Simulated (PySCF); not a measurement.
PySCF input (TPSSh/def2-TZVPD):

```python
from pyscf import gto, scf, dft

mol = gto.M(
    atom='''
    C    -0.01161473   -0.02640307    0.83180950
    C     0.01051919   -0.75709445   -0.62801581
    C     0.00595158    0.55569554   -0.51323913
    H     0.88841082   -0.06781218    1.45981855
    H    -0.92871443   -0.07190482    1.43431575
    H     0.01116736    1.50652892   -1.03746167
    ''',
    basis='def2-tzvpd',
    charge=-1,
    spin=0,
    verbose=4,
)

mf = dft.RKS(mol, xc='tpssh').density_fit(auxbasis='def2-universal-jkfit')
mf.grids.level = 3
mf.conv_tol = 1e-9
mf.max_cycle = 100
mf.max_memory = 1500
mf.kernel()
if not mf.converged:
    mf = mf.newton()
    mf.kernel(mf.make_rdm1())
mf.analyze()
```

Output:

```
PySCF version 2.14.0

[INPUT] verbose = 4
[INPUT] num. atoms = 6
[INPUT] num. electrons = 22
[INPUT] charge = -1
[INPUT] spin (= nelec alpha-beta = 2S) = 0
[INPUT] symmetry False subgroup None
[INPUT] Mole.unit = angstrom
[INPUT] Symbol           X                Y                Z      unit          X                Y                Z       unit  Magmom
[INPUT]  1 C     -0.011614730000  -0.026403070000   0.831809500000 AA   -0.021948658711  -0.049894571148   1.571892142811 Bohr   0.0
[INPUT]  2 C      0.010519190000  -0.757094450000  -0.628015810000 AA    0.019878388152  -1.430701160928  -1.186777882797 Bohr   0.0
[INPUT]  3 C      0.005951580000   0.555695540000  -0.513239130000 AA    0.011246856208   1.050112379242  -0.969881392110 Bohr   0.0
[INPUT]  4 H      0.888410820000  -0.067812180000   1.459818550000 AA    1.678853135900  -0.128146448110   2.758657251060 Bohr   0.0
[INPUT]  5 H     -0.928714430000  -0.071904820000   1.434315750000 AA   -1.755015920632  -0.135880416836   2.710463943650 Bohr   0.0
[INPUT]  6 H      0.011167360000   1.506528920000  -1.037461670000 AA    0.021103251934   2.846927057537  -1.960518421034 Bohr   0.0

nuclear repulsion = 56.6618064347638
number of shells = 54
number of NR pGTOs = 189
number of NR cGTOs = 138
basis = def2-tzvpd
ecp = {}

******** <class 'pyscf.df.df_jk.DFRKS'> ********
method = DFRKS
initial guess = minao
damping factor = 0
level_shift factor = 0
DIIS = <class 'pyscf.scf.diis.CDIIS'>
diis_start_cycle = 1
diis_space = 8
diis_damp = 0
SCF conv_tol = 1e-09
SCF conv_tol_grad = None
SCF max_cycles = 100
direct_scf = False
XC library pyscf.dft.libxc version 7.1.2
    S. Lehtola, C. Steigemann, M. J. T. Oliveira, and M. A. L. Marques,  SoftwareX 7, 1–5 (2018)
XC functionals = tpssh
    V. N. Staroverov, G. E. Scuseria, J. Tao, and J. P. Perdew,  J. Chem. Phys. 119, 12129 (2003)
radial grids:
    Treutler-Ahlrichs [JCP 102, 346 (1995); DOI:10.1063/1.469408] (M4) radial grids

becke partition: Becke, JCP 88, 2547 (1988); DOI:10.1063/1.454033
pruning grids: <function nwchem_prune>
grids dens level: 3
symmetrized grids: False
atomic radii adjust function: <function treutler_atomic_radii_adjust>
small_rho_cutoff = 0
Set gradient conv threshold to 3.16228e-05
Initial guess from minao.
tot grids = 71784
******** <class 'pyscf.df.df.DF'> ********
auxbasis = def2-universal-jkfit
init E= -116.245261873782
  HOMO = -0.262021166614034  LUMO = -0.064497246899279  gap/eV = 5.37490
cycle= 1 E= -115.940794571265  delta_E= 0.304  |g|= 0.54  |ddm|=  2.1
  HOMO = 0.155694507240433  LUMO = 0.182480561220572  gap/eV = 0.72889
cycle= 2 E= -115.58620923211  delta_E= 0.355  |g|= 1.15  |ddm|= 43.8
[...]
cycle= 10 E= -116.043871362329  delta_E= -1.69e-10  |g|= 4.97e-06  |ddm|= 0.00019
  HOMO = 0.031235217263486  LUMO = 0.165496237746451  gap/eV = 3.65343
Extra cycle  E= -116.04387136232  delta_E= 8.04e-12  |g|= 7.64e-06  |ddm|= 3.54e-05
converged SCF energy = -116.04387136232
**** SCF Summaries ****
Total Energy =                        -116.043871362320488
Nuclear Repulsion Energy =              56.661806434763754
One-electron Energy =                 -272.096768601091526
Two-electron Energy =                   99.391090804007291
Two-electron Coulomb Energy =          116.925995031910688
DFT Exchange-Correlation Energy =      -17.534904227903390
HOMO-LUMO gap [eV] =                     3.653428455801091
**** MO energy ****
MO #1   energy= -9.89563387790564  occ= 2
MO #2   energy= -9.87508975734752  occ= 2
MO #3   energy= -9.86178989095438  occ= 2
MO #4   energy= -0.583879311750117 occ= 2
MO #5   energy= -0.352999311940067 occ= 2
MO #6   energy= -0.288381777281714 occ= 2
MO #7   energy= -0.191901775803707 occ= 2
MO #8   energy= -0.150786187409249 occ= 2
MO #9   energy= -0.0401696351065688 occ= 2
MO #10  energy= -0.00170879649506261 occ= 2
MO #11  energy= 0.031235217263486  occ= 2
MO #12  energy= 0.165496237746451  occ= 0
MO #13  energy= 0.179132936214755  occ= 0
MO #14  energy= 0.208989368052542  occ= 0
MO #15  energy= 0.221560932121081  occ= 0
MO #16  energy= 0.23778538057873   occ= 0
MO #17  energy= 0.262835821845414  occ= 0
MO #18  energy= 0.290233864576201  occ= 0
MO #19  energy= 0.297740490268131  occ= 0
MO #20  energy= 0.314200923311502  occ= 0
MO #21  energy= 0.32198106369526   occ= 0
MO #22  energy= 0.331703913811955  occ= 0
MO #23  energy= 0.358533378985833  occ= 0
MO #24  energy= 0.372561987210527  occ= 0
MO #25  energy= 0.373171732197416  occ= 0
MO #26  energy= 0.3885236171347    occ= 0
MO #27  energy= 0.397800913491019  occ= 0
MO #28  energy= 0.398285613856611  occ= 0
MO #29  energy= 0.414088231859127  occ= 0
MO #30  energy= 0.417131744307078  occ= 0
MO #31  energy= 0.435617228049363  occ= 0
MO #32  energy= 0.463089954699269  occ= 0
MO #33  energy= 0.47445081191499   occ= 0
MO #34  energy= 0.486639435400989  occ= 0
MO #35  energy= 0.501271006065777  occ= 0
MO #36  energy= 0.507165192690903  occ= 0
MO #37  energy= 0.528646588442542  occ= 0
MO #38  energy= 0.534264149906251  occ= 0
MO #39  energy= 0.544741105955132  occ= 0
MO #40  energy= 0.557369133962438  occ= 0
MO #41  energy= 0.567374833867735  occ= 0
MO #42  energy= 0.574153042040686  occ= 0
MO #43  energy= 0.575748012618924  occ= 0
MO #44  energy= 0.63205450613561   occ= 0
MO #45  energy= 0.632762963572797  occ= 0
MO #46  energy= 0.671788228311117  occ= 0
MO #47  energy= 0.672330497680411  occ= 0
MO #48  energy= 0.677486070397152  occ= 0
MO #49  energy= 0.722025787017623  occ= 0
MO #50  energy= 0.737056646373671  occ= 0
MO #51  energy= 0.762108615334037  occ= 0
MO #52  energy= 0.770243942839537  occ= 0
MO #53  energy= 0.778255206824406  occ= 0
MO #54  energy= 0.791888346320941  occ= 0
MO #55  energy= 0.837643150919561  occ= 0
MO #56  energy= 0.870961568302454  occ= 0
MO #57  energy= 0.873140711232645  occ= 0
MO #58  energy= 0.888424147587009  occ= 0
MO #59  energy= 0.934294493901326  occ= 0
MO #60  energy= 0.978174158202279  occ= 0
MO #61  energy= 1.06309977230174   occ= 0
MO #62  energy= 1.12202201814741   occ= 0
MO #63  energy= 1.16216656128696   occ= 0
MO #64  energy= 1.21533844846889   occ= 0
MO #65  energy= 1.2751698556766    occ= 0
MO #66  energy= 1.327254500705     occ= 0
MO #67  energy= 1.33820056661165   occ= 0
MO #68  energy= 1.33878386169284   occ= 0
MO #69  energy= 1.35149504880423   occ= 0
MO #70  energy= 1.3991829386873    occ= 0
MO #71  energy= 1.4166648142769    occ= 0
MO #72  energy= 1.46949929673793   occ= 0
MO #73  energy= 1.47042191963204   occ= 0
MO #74  energy= 1.59928298362513   occ= 0
MO #75  energy= 1.64406336321025   occ= 0
MO #76  energy= 1.83968550932516   occ= 0
MO #77  energy= 1.90761753038974   occ= 0
MO #78  energy= 1.97250547703504   occ= 0
MO #79  energy= 2.0017565033501    occ= 0
MO #80  energy= 2.00719944936829   occ= 0
MO #81  energy= 2.03470919300547   occ= 0
MO #82  energy= 2.05554898561446   occ= 0
MO #83  energy= 2.10598892501883   occ= 0
MO #84  energy= 2.13740840715555   occ= 0
MO #85  energy= 2.18374845920973   occ= 0
MO #86  energy= 2.25635446238272   occ= 0
MO #87  energy= 2.29364698451481   occ= 0
MO #88  energy= 2.34414620829382   occ= 0
MO #89  energy= 2.35218148200795   occ= 0
MO #90  energy= 2.36360383087964   occ= 0
MO #91  energy= 2.43950970563209   occ= 0
MO #92  energy= 2.56579157847589   occ= 0
MO #93  energy= 2.60141959480433   occ= 0
MO #94  energy= 2.69437980718903   occ= 0
MO #95  energy= 2.77555388785254   occ= 0
MO #96  energy= 2.78121135212167   occ= 0
MO #97  energy= 2.86466697446842   occ= 0
MO #98  energy= 2.88957033015743   occ= 0
MO #99  energy= 2.92206002755344   occ= 0
MO #100 energy= 2.92497651225388   occ= 0
MO #101 energy= 3.02818606943341   occ= 0
MO #102 energy= 3.06745166724698   occ= 0
MO #103 energy= 3.12603450553711   occ= 0
MO #104 energy= 3.17191915136089   occ= 0
MO #105 energy= 3.17452157428369   occ= 0
MO #106 energy= 3.2063006239708    occ= 0
MO #107 energy= 3.32783822453224   occ= 0
```
